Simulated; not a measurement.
# AlPH (doublet): correlated methods under varied settings at distance Al1–H3 = 3.438 Å

Aim: run AlPH (doublet) at one geometry under a spread of methods and options, and see what each costs and gives.

The runs use an electronic-structure code, Gaussian basis; the settings change from run to run.

18 further runs of the same task are left out: 1 for a known fault of the program, 15 that didn't finish, 2 set aside as unsound or not needed.

### Step 1. The geometry

The geometry derives from a PBE0/def2-TZVP stationary point (not a proven minimum). One bond is set to the value named and the two fragments are kept rigid.

3 atoms, charge 0, spin multiplicity 2.

Atoms are counted from 1 here; the program's logs count them from 0.

Bond lengths: Al1–P2 2.144 Å.

### Step 2. NEVPT2(3,7)/6-31G

Contents of in.yaml:

```yaml
crystal:
  periodic: [false, false, false]
  atoms:
    - {symbol: Al, position_ang: [0.000000, 0.000000, -0.431267]}
    - {symbol: P, position_ang: [0.000000, 0.000000, -2.575467]}
    - {symbol: H, position_ang: [0.000000, 0.000000, 3.006733]}
basis:
  gaussian: {orbitals: 6-31G}
magnetization: {spin_polarized: false, initial_magnetization: 1}
correlation: {method: sc_nevpt2, electrons: all, active_space: {window: {electrons: 3, orbitals: 7}, states: [{multiplicity: 2, weights: [1, 1]}, {multiplicity: 4, weights: [1]}], root: 1}}
scf: {lower_state_search: off}
output: {forces: true}
```

Run with:

```
> dft run in.yaml --threads 1 --pin off --events-out ev --progress --plain --max-ram 2393MiB
```

What it wrote, cut to the lines that bear on the results:

```text
Functional definition: HF
  name "HF"
  cite "Fock, Z. Phys. 61, 126 (1930) doi:10.1007/BF01340294"
  parent pbe
[...]
541 factors; integrals over basis functions are off by at most 9.2e-8 eV
[...]
mean field -15863.43624948 eV, -582.9705295450 hartree, gradient 2.4e-6 eV, S^2 0.750000; 0 other end points of the search recorded, 0 dependent functions left out
reference -15863.43624948 eV, -582.9705295450 hartree; 15, 14 occupied and 13, 14 virtual orbitals, 541 factors
state -15865.12384975 eV, -583.0325477111 hartree
state -15864.48102816 eV, -583.0089244535 hartree
state -15865.12384975 eV, -583.0325477111 hartree; corrected -15867.25027833 eV, -583.1106925203 hartree
state -15864.48102816 eV, -583.0089244535 hartree; corrected -15866.58979988 eV, -583.0864203849 hartree
state -15864.93541822 eV, -583.0256229801 hartree
state -15864.93541822 eV, -583.0256229801 hartree; corrected -15867.06470345 eV, -583.1038727690 hartree
[...]
Total energy: -15866.58979988 eV, -583.0864203849 hartree
Atom 0 at     0.000000     0.000000    -0.431267 Å, force    -0.000000     0.000000     1.778671 eV/Å
Atom 1 at     0.000000     0.000000    -2.575467 Å, force     0.000000    -0.000000    -1.914580 eV/Å
Atom 2 at     0.000000     0.000000     3.006733 Å, force     0.000000     0.000000     0.135908 eV/Å
Dipole moment:     0.000000    -0.000000     0.682666 e Å
Checks for a lower state left out: stability, starts, cluster_reference, orbital_swaps, neighbouring_geometries, increment
```

Run time: 2.4 s. Hardware: 1 thread of Arm Neoverse V2, shared host.

From the report: 75 determinants; active occupations (of the averaged states) 1.12, 0.99, 0.88, 0.00, 0.00, 0.00, 0.00.

### Step 3. CCSD(T) on ROHF/6-31G

Contents of in.yaml:

```yaml
crystal:
  periodic: [false, false, false]
  atoms:
    - {symbol: Al, position_ang: [0.000000, 0.000000, -0.431267]}
    - {symbol: P, position_ang: [0.000000, 0.000000, -2.575467]}
    - {symbol: H, position_ang: [0.000000, 0.000000, 3.006733]}
basis:
  gaussian: {orbitals: 6-31G}
magnetization: {spin_polarized: false, initial_magnetization: 1}
correlation: {method: ccsd_t, electrons: outside_noble_gas}
accuracy: high
output: {forces: true}
```

Same command.

What it wrote, cut to the lines that bear on the results:

```text
Functional definition: HF
  name "HF"
  cite "Fock, Z. Phys. 61, 126 (1930) doi:10.1007/BF01340294"
  parent pbe
[...]
566 factors; integrals over basis functions are off by at most 3.4e-9 eV
[...]
mean field -15863.52178694 eV, -582.9736729889 hartree, gradient 1.5e-8 eV, S^2 0.750000; 16 other end points of the search recorded, 0 dependent functions left out
[...]
determinant -15863.52178694 eV, -582.9736729889 hartree, with singles and doubles -15866.78841820 eV, -583.0937194735 hartree
determinant -15863.43624949 eV, -582.9705295455 hartree, with singles and doubles -15866.91117269 eV, -583.0982306176 hartree
determinant -15863.37819663 eV, -582.9683961423 hartree, with singles and doubles -15865.68099813 eV, -583.0530225364 hartree
determinant -15862.56601623 eV, -582.9385490631 hartree, with singles and doubles -15867.19311355 eV, -583.1085917533 hartree
[...]
10 core orbitals not correlated: weight in the atoms' cores, before any rotation towards them, 1.000 or more for the frozen orbitals, at most 0.000 for the correlated occupied ones
reference -15862.56601623 eV, -582.9385490631 hartree; 5, 4 occupied and 13, 14 virtual orbitals, 566 factors
second order -3.08119475 eV of doubles, -0.01057795 eV of singles
cycle   1  -3.26634607 eV  change   -8.4e-1 eV  update   1.6e-1
[...]
cycle  51  -4.77909435 eV  change   4.7e-10 eV  update  4.0e-10
perturbative correction -0.25197973 eV, -0.0092600844 hartree
WARN: these amplitudes may be one of several solutions (largest doubles amplitude 0.34, level shift 3.17 eV)
[...]
Total energy: -15867.59709031 eV, -583.1234376254 hartree
Atom 0 at     0.000000     0.000000    -0.431267 Å, force    -0.000000     0.000000     2.861722 eV/Å
Atom 1 at     0.000000     0.000000    -2.575467 Å, force     0.000000    -0.000000    -2.710900 eV/Å
Atom 2 at     0.000000     0.000000     3.006733 Å, force     0.000000    -0.000000    -0.150822 eV/Å
Dipole moment:    -0.000000    -0.000000     0.426100 e Å
```

Wall time 5.5 s (1 thread of Arm Neoverse V2, shared host).

From the report: correlation -5.0311 eV; T1 0.200; largest double amplitude 0.34. The report flags that the cluster equations may have other roots.

### Step 4. MP2 on UHF/6-31G

Contents of in.yaml:

```yaml
crystal:
  periodic: [false, false, false]
  atoms:
    - {symbol: Al, position_ang: [0.000000, 0.000000, -0.431267]}
    - {symbol: P, position_ang: [0.000000, 0.000000, -2.575467]}
    - {symbol: H, position_ang: [0.000000, 0.000000, 3.006733]}
basis:
  gaussian: {orbitals: 6-31G, fitting: {mean_field: def2-universal-jkfit}}
magnetization: {spin_polarized: true, initial_magnetization: 1}
correlation: {method: mp2, electrons: outside_noble_gas}
scf: {lower_state_search: full}
```

The command is unchanged.

What it wrote, cut to the lines that bear on the results:

```text
Functional definition: HF
  name "HF"
  cite "Fock, Z. Phys. 61, 126 (1930) doi:10.1007/BF01340294"
  parent pbe
[...]
274 factors; integrals over basis functions are off by at most 1.7e-1 eV
[...]
mean field -15865.21271053 eV, -583.0358132846 hartree, gradient 3.3e-6 eV, S^2 1.971128; 33 other end points of the search recorded, 0 dependent functions left out
10 core orbitals not correlated: weight in the atoms' cores, before any rotation towards them, 1.000 or more for the frozen orbitals, at most 0.000 for the correlated occupied ones
reference -15865.21271053 eV, -583.0358132846 hartree; 5, 4 occupied and 13, 14 virtual orbitals, 274 factors
second order -1.33035346 eV of doubles, -0.00000000 eV of singles
Total energy: -15866.54306400 eV, -583.0847028727 hartree
```

Wall time 2.2 s (1 thread of Arm Neoverse V2, shared host).

From the report: ⟨S²⟩ of the determinant 1.971 (pure doublet: 0.75). The determinant is far from a pure spin state, so its energy mixes those of several spin states (harmless only where they are near-degenerate, as at dissociation).

### Step 5. BCCD/def2-SVP

Contents of in.yaml:

```yaml
crystal:
  periodic: [false, false, false]
  atoms:
    - {symbol: Al, position_ang: [0.000000, 0.000000, -0.431267]}
    - {symbol: P, position_ang: [0.000000, 0.000000, -2.575467]}
    - {symbol: H, position_ang: [0.000000, 0.000000, 3.006733]}
basis:
  gaussian: {orbitals: def2-SVP, point_charges: [{charge: -1.00, position_ang: [4.787, 0.998, -0.929]}]}
magnetization: {spin_polarized: false, initial_magnetization: 1}
hamiltonian: {xc: {name: B3LYP}}
correlation: {method: bccd, electrons: outside_noble_gas, diis_vectors: 12}
```

Launched as before.

What it wrote, cut to the lines that bear on the results:

```text
Functional definition: B3LYP
  name "B3LYP"
  cite "Stephens, Devlin, Chabalowski & Frisch, J. Phys. Chem. 98, 11623 (1994) doi:10.1021/j100096a001"
  cite "Becke, Phys. Rev. A 38, 3098 (1988) doi:10.1103/PhysRevA.38.3098"
  cite "Lee, Yang & Parr, Phys. Rev. B 37, 785 (1988) doi:10.1103/PhysRevB.37.785"
  cite "Vosko, Wilk & Nusair, Can. J. Phys. 58, 1200 (1980) doi:10.1139/p80-159"
[...]
369 factors; integrals over basis functions are off by at most 1.2e-3 eV
[...]
mean field -15892.42446263 eV, -584.0358267293 hartree, gradient 2.2e-6 eV, S^2 0.750000; 6 other end points of the search recorded, 0 dependent functions left out
[...]
unrestricted determinant -15862.08712345 eV, -582.9209500781 hartree, S^2 1.9642
10 core orbitals not correlated: weight in the atoms' cores, before any rotation towards them, 1.000 or more for the frozen orbitals, at most 0.000 for the correlated occupied ones
reference -15858.98765210 eV, -582.8070466069 hartree; 5, 4 occupied and 26, 27 virtual orbitals, 369 factors
second order -5.43479745 eV of doubles, -0.36153039 eV of singles
cycle   1  -5.50286536 eV  change    -1.0e0 eV  update   1.3e-1
[...]
cycle  30  -6.63157008 eV  change    5.7e-7 eV  update   4.1e-6
WARN: the results are in doubt because among natural orbitals the method converges to other amplitudes
Total energy: -15865.61922218 eV, -583.0507523123 hartree
In doubt: among natural orbitals the method converges to other amplitudes
```

Wall time 5.5 s (1 thread of Arm Neoverse V2, shared host).

From the report: correlation -6.6316 eV; largest double amplitude 0.52. The program marks this result as in doubt; its last lines say why.

### Step 6. CCSDT(Q) on ROHF/6-31G*

Contents of in.yaml:

```yaml
crystal:
  periodic: [false, false, false]
  atoms:
    - {symbol: Al, position_ang: [0.000000, 0.000000, -0.431267]}
    - {symbol: P, position_ang: [0.000000, 0.000000, -2.575467]}
    - {symbol: H, position_ang: [0.000000, 0.000000, 3.006733]}
basis:
  gaussian: {orbitals: "6-31G*"}
magnetization: {spin_polarized: false, initial_magnetization: 1}
correlation: {method: ccsdt_q, electrons: outside_noble_gas}
accuracy: high
```

The command is unchanged.

What it wrote, cut to the lines that bear on the results:

```text
Functional definition: HF
  name "HF"
  cite "Fock, Z. Phys. 61, 126 (1930) doi:10.1007/BF01340294"
  parent pbe
[...]
675 factors; integrals over basis functions are off by at most 4.1e-9 eV
[...]
mean field -15864.33468513 eV, -583.0035464463 hartree, gradient 3.4e-8 eV, S^2 0.750000; 19 other end points of the search recorded, 0 dependent functions left out
[...]
determinant -15864.33468513 eV, -583.0035464463 hartree, with singles and doubles -15869.12367705 eV, -583.1795386533 hartree
determinant -15864.25102941 eV, -583.0004721552 hartree, with singles and doubles -15868.60412177 eV, -583.1604453487 hartree
determinant -15864.11642879 eV, -582.9955256738 hartree, with singles and doubles -15869.31697561 eV, -583.1866422441 hartree
determinant -15863.37768581 eV, -582.9683773699 hartree, with singles and doubles -15869.70165845 eV, -583.2007790779 hartree
[...]
determinant -15863.37768581 eV, -582.9683773699 hartree, with singles and doubles -15869.92543226 eV, -583.2090026136 hartree
determinant -15862.75815774 eV, -582.9456101333 hartree, with singles and doubles -15869.79166856 eV, -583.2040868883 hartree
unrestricted determinant -15866.09424797 eV, -583.0682091879 hartree, S^2 2.0009
10 core orbitals not correlated: weight in the atoms' cores, before any rotation towards them, 1.000 or more for the frozen orbitals, at most 0.000 for the correlated occupied ones
reference -15863.37768581 eV, -582.9683773699 hartree; 5, 4 occupied and 25, 26 virtual orbitals, 675 factors
second order -4.64761530 eV of doubles, -0.04769307 eV of singles
cycle   1  -6.54773700 eV  change   -2.3e-6 eV  update   7.4e-2
[...]
cycle  61  -6.94057840 eV  change   1.1e-10 eV  update  6.8e-10
perturbative correction -0.06482833 eV, -0.0023823970 hartree
WARN: these amplitudes may be one of several solutions (largest doubles amplitude 0.62, level shift 3.03 eV)
Total energy: -15870.38309253 eV, -583.2258213185 hartree
```

Run time: 24 s. Hardware: 1 thread of Arm Neoverse V2, shared host.

From the report: correlation -7.0054 eV; T1 0.112; largest double amplitude 0.62. The report flags that the cluster equations may have other roots.

### Step 7. All runs side by side

Where basis and cores are those of an earlier FCI/6-31G run (-15867.6256 eV), and the state is the same kind, the miss against it is given. † marks a result that the program doubts.

| level | correlated | functions | energy (eV) | from FCI (meV) | time |
| --- | --- | --- | --- | --- | --- |
| NEVPT2(3,7)/6-31G (excited root 1 of an average) | all | 28 | -15866.5898 |  | 2.4 s |
| CCSD(T) on ROHF/6-31G † | outside noble gas | 28 | -15867.5971 | 28.5 | 5.5 s |
| MP2 on UHF/6-31G | outside noble gas | 28 | -15866.5431 | 1082.6 | 2.2 s |
| BCCD/def2-SVP (beside a point charge, on B3LYP orbitals) † | outside noble gas | 41 | -15865.6192 |  | 5.5 s |
| CCSDT(Q) on ROHF/6-31G* † | outside noble gas | 40 | -15870.3831 |  | 24 s |

### Step 8. What came out

| quantity | value |
| --- | --- |
| runs | 5 |
| quickest | MP2 on UHF/6-31G, 2.2 s |
| slowest | CCSDT(Q) on ROHF/6-31G* †, 24 s |

**Reading.** Total energies in different bases, with other cores or another treatment of relativity can't be set against each other. CCSDT(Q) on ROHF/6-31G* † took 11 times as long as MP2 on UHF/6-31G; the jobs differ in more than the method. Among the correlated runs with a miss given, it spans +29 to +1083 meV.
